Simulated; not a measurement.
**Question.** FeF₂ (rutile, P4_2/mnm) is relaxed with PBE (plane waves, PAW). What lattice parameters of the conventional cell result?

**Answer.** a = 4.727 Å, c = 3.355 Å.

These are the values of the symmetrised cell.

**Question.** Give the free coordinates with the occupied sites.

**Answer.** In one choice of origin and axes:

| atom | site | symmetry | x | y | z |
|---|---|---|---|---|---|
| Fe | 2a | m.mm | 0.0000 | 0.0000 | 0.0000 |
| F | 4f | m.2m | 0.2984 | 0.2984 | 0.0000 |

**Question.** Is it a metal or does it have a gap at this level?

**Answer.** A gap of 0.42 eV.

Measured, for comparison: gap (eV) 3.40 [temperature not stated; as given in Sangtae Kim, Miso Lee, Changho Hong et al., Scientific Data (2020), doi:10.1038/s41597-020-00723-8] against 0.42. The calculation is for a static lattice.

The first step of the workflow began from a Materials Project structure, measured or hypothetical; the Crystallography Open Database files this formula in space group No. 136, but the cells were not matched. Whether it is the stable phase at ambient conditions was not checked. Symmetry was held in the PBE relaxation, as lowered by the spin order; whether a distortion lowers the energy is not shown. Spin order of the final state: antiferromagnetic, chosen from 5 collinear starts compared on coarse meshes (ties went to the first, and starts can fall back to one state), not a proven ground state. No Hubbard U is applied.

Potentials: the later of the program's two PAW sets.
